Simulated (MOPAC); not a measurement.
Job for MOPAC: PM3 on C2H6O (SMILES CCO), a point of a torsion scan.

```
PM3 1SCF PRECISE CHARGE=0 THREADS=1
C2H6O

C     -0.95762221 1     0.28360923 1     0.04142920 1
C      0.40931707 1    -0.35038911 1    -0.19650399 1
O      1.47238725 1     0.48001900 1     0.20886716 1
H     -1.74027030 1    -0.36257560 1    -0.34598471 1
H     -1.01344297 1     1.24624657 1    -0.46074542 1
H     -1.12795973 1     0.43683015 1     1.10629458 1
H      0.46515506 1    -1.32207770 1     0.31636632 1
H      0.56664911 1    -0.51583275 1    -1.26482690 1
H      1.38236504 1     0.65934920 1     1.15156463 1
```

It printed:

```
*******************************************************************************
 **                                                                           **
 **                              MOPAC v23.2.5                                **
 **                                                                           **
 *******************************************************************************
 ** MOPAC's Digital Object Identifier: https://doi.org/10.5281/zenodo.6511958 **
 **                                                                           **
 ** Please cite the open-source release paper for use of this MOPAC version:  **
 ** J. E. Moussa and J. J. P. Stewart (2026)                                  **
 ** MOPAC: An open-source semiempirical molecular orbital program             **
 ** J. Open Source Softw., 11(119), 8025, https://doi.org/10.21105/joss.08025 **
 *******************************************************************************

                              PM3 CALCULATION RESULTS

 *******************************************************************************
 *  PM3        - The PM3 Hamiltonian to be used
 *
 *
 *
 *                 CHARGE ON SYSTEM = 0
 *
 *
 *
 *  PRECISE    - TIGHTER CRITERIA TO BE USED
 *  1SCF       - DO 1 SCF AND THEN STOP
 *  THREADS=1  - MULTI-THREADING NOT USED
 *  T=         - A TIME OF 172800.0 SECONDS REQUESTED
 *  DUMP=N     - RESTART FILE WRITTEN EVERY 7200.0 SECONDS REQUESTED
 *******************************************************************************
PM3 1SCF PRECISE CHARGE=0 THREADS=1
 C2H6O

   ATOM   CHEMICAL          X               Y               Z
  NUMBER   SYMBOL      (ANGSTROMS)     (ANGSTROMS)     (ANGSTROMS)

     1       C         -0.95762221  *   0.28360923  *   0.04142920  *
     2       C          0.40931707  *  -0.35038911  *  -0.19650399  *
     3       O          1.47238725  *   0.48001900  *   0.20886716  *
     4       H         -1.74027030  *  -0.36257560  *  -0.34598471  *
     5       H         -1.01344297  *   1.24624657  *  -0.46074542  *
     6       H         -1.12795973  *   0.43683015  *   1.10629458  *
     7       H          0.46515506  *  -1.32207770  *   0.31636632  *
     8       H          0.56664911  *  -0.51583275  *  -1.26482690  *
     9       H          1.38236504  *   0.65934920  *   1.15156463  *



          CARTESIAN COORDINATES

    NO.       ATOM           X           Y           Z

     1         C         -0.9576      0.2836      0.0414
     2         C          0.4093     -0.3504     -0.1965
     3         O          1.4724      0.4800      0.2089
     4         H         -1.7403     -0.3626     -0.3460
     5         H         -1.0134      1.2462     -0.4607
     6         H         -1.1280      0.4368      1.1063
     7         H          0.4652     -1.3221      0.3164
     8         H          0.5666     -0.5158     -1.2648
     9         H          1.3824      0.6593      1.1516

  H: (PM3): J. J. P. STEWART, J. COMP. CHEM. 10, 209 (1989).
  C: (PM3): J. J. P. STEWART, J. COMP. CHEM. 10, 209 (1989).
  O: (PM3): J. J. P. STEWART, J. COMP. CHEM. 10, 209 (1989).

           Empirical Formula: C2 H6 O  =     9 atoms



      MOLECULAR POINT GROUP   :   C1


      RHF CALCULATION, NO. OF DOUBLY OCCUPIED LEVELS = 10


 -------------------------------------------------------------------------------
 PM3 1SCF PRECISE CHARGE=0 THREADS=1
 C2H6O



     1SCF WAS SPECIFIED, SO BFGS WAS NOT USED
     SCF FIELD WAS ACHIEVED


                              PM3 CALCULATION
                                                       MOPAC v23.2.5 Linux




          FINAL HEAT OF FORMATION =        -58.09504 KCAL/MOL =    -243.06964 KJ/MOL


          COSMO AREA              =         87.23 SQUARE ANGSTROMS
          COSMO VOLUME            =         69.10 CUBIC ANGSTROMS

          IONIZATION POTENTIAL    =         11.173049 EV
          HOMO LUMO ENERGIES (EV) =        -11.173  3.365
          NO. OF FILLED LEVELS    =         10
          MOLECULAR WEIGHT        =         46.0688         POINT GROUP:  C1

          MOLECULAR DIMENSIONS (Angstroms)

            Atom       Atom       Distance
            H     9    H     4     3.61079
            H     8    H     6     3.05881
            H     7    H     5     2.77643


          SCF CALCULATIONS        =          1





   ATOM   CHEMICAL          X               Y               Z
  NUMBER   SYMBOL      (ANGSTROMS)     (ANGSTROMS)     (ANGSTROMS)

     1       C         -0.95762221  *   0.28360923  *   0.04142920  *
     2       C          0.40931707  *  -0.35038911  *  -0.19650399  *
     3       O          1.47238725  *   0.48001900  *   0.20886716  *
     4       H         -1.74027030  *  -0.36257560  *  -0.34598471  *
     5       H         -1.01344297  *   1.24624657  *  -0.46074542  *
     6       H         -1.12795973  *   0.43683015  *   1.10629458  *
     7       H          0.46515506  *  -1.32207770  *   0.31636632  *
     8       H          0.56664911  *  -0.51583275  *  -1.26482690  *
     9       H          1.38236504  *   0.65934920  *   1.15156463  *

                             CARTESIAN COORDINATES

   1    C       -0.957622210     0.283609230     0.041429200
   2    C        0.409317070    -0.350389110    -0.196503990
   3    O        1.472387250     0.480019000     0.208867160
   4    H       -1.740270300    -0.362575600    -0.345984710
   5    H       -1.013442970     1.246246570    -0.460745420
   6    H       -1.127959730     0.436830150     1.106294580
   7    H        0.465155060    -1.322077700     0.316366320
   8    H        0.566649110    -0.515832750    -1.264826900
   9    H        1.382365040     0.659349200     1.151564630


           Empirical Formula: C2 H6 O  =     9 atoms



      MOLECULAR POINT GROUP   :   C1


                  EIGENVALUES
 -38.61133 -31.11941 -22.74243 -17.70443 -16.22441 -15.42757 -13.78866 -13.20305
 -12.08611 -11.17305   3.36526   3.65753   3.82986   4.00565   4.31762   4.61625
   4.74369   5.67178


              NET ATOMIC CHARGES AND DIPOLE CONTRIBUTIONS

  ATOM NO.   TYPE          CHARGE      No. of ELECS.   s-Pop       p-Pop
    1          C          -0.154292        4.1543     1.14592     3.00837
    2          C           0.069468        3.9305     1.14819     2.78234
    3          O          -0.313082        6.3131     1.81346     4.49963
    4          H           0.048248        0.9518     0.95175
    5          H           0.051625        0.9484     0.94838
    6          H           0.038389        0.9616     0.96161
    7          H           0.021754        0.9782     0.97825
    8          H           0.054160        0.9458     0.94584
    9          H           0.183731        0.8163     0.81627
 DIPOLE           X         Y         Z       TOTAL
 POINT-CHG.    -0.815    -0.434     0.319     0.977
 HYBRID        -0.365    -0.055     0.545     0.659
 SUM           -1.180    -0.489     0.865     1.543


          ATOMIC ORBITAL ELECTRON POPULATIONS

     Atom    s        px        py        pz
    1  C   1.14592   0.98197   1.01594   1.01047
    2  C   1.14819   0.87062   0.92153   0.99019
    3  O   1.81346   1.48511   1.70987   1.30464
    4  H   0.95175
    5  H   0.94838
    6  H   0.96161
    7  H   0.97825
    8  H   0.94584
    9  H   0.81627

 **********************
 *                    *
 * JOB ENDED NORMALLY *
 *                    *
 **********************




 == MOPAC DONE ==
```

The run finished.

Cost: around 0.020 core-seconds (rough).
